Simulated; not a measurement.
With plane-wave PAW r²SCAN+D4, Na in the bcc (W type) structure (Im-3m) relaxes to a = 4.220 Å.

Electronic character: metallic (no gap).

Measured, for comparison: a (Å) 4.214 [static lattice; 0 K; as given in Daniel Mejia-Rodriguez, S. B. Trickey, Physical review. B. (2018), arXiv:1807.09216] against 4.220. The calculation is for a static lattice.

The r²SCAN+D4 relaxation kept the symmetry of its start. The pairwise dispersion correction was not fitted to metals.

Potentials: the later of the program's two PAW sets.
